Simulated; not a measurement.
According to plane-wave PAW LDA, Sr in the fcc (Cu type) structure (Fm-3m) relaxes to a = 5.783 Å. Sr has 12 nearest neighbours from 4.09 Å (cuboctahedral).

Electronic character: metallic (no gap).

The bulk modulus is 142 kbar. The relaxed-ion elastic constants in GPa are C11 = 16.9, C12 = 12.5, C44 = 13.9. The elastic constants imply a Debye temperature near 138 K.

Measured, for comparison: a (Å) 6.045 [static lattice; 0 K; as given in Gábor I. Csonka, John P. Perdew, Adrienn Ruzsinszky et al., Physical Review B (2009), arXiv:0903.4037] against 5.783; B₀ (GPa) 12.5 [static lattice; 0 K; as given in H. Levämäki, M. P. J. Punkkinen, K. Kokko et al., Physical Review B (2014), arXiv:1402.3671] against 14.2; C11 (GPa) 15.0 [temperature not stated; as given in Michael J. Mehl, Dimitrios A. Papaconstantopoulos, Physical review. B, Condensed matter (1996), arXiv:mtrl-th/9602003] against 16.9. The calculation is for a static lattice.

Symmetry was held in the LDA relaxation. The volume lies 12 % below the measured one (static lattice; 0 K; as given in Gábor I. Csonka, John P. Perdew, Adrienn Ruzsinszky et al., Physical Review B (2009), arXiv:0903.4037). As this level gives no gap, shear constants depend on the k-mesh and smearing (Fermi–Dirac, 0.1 eV here). Scalar-relativistic: spin–orbit coupling is off unless named, which matters more the heavier the elements.

Potentials: the later of the program's two PAW sets.
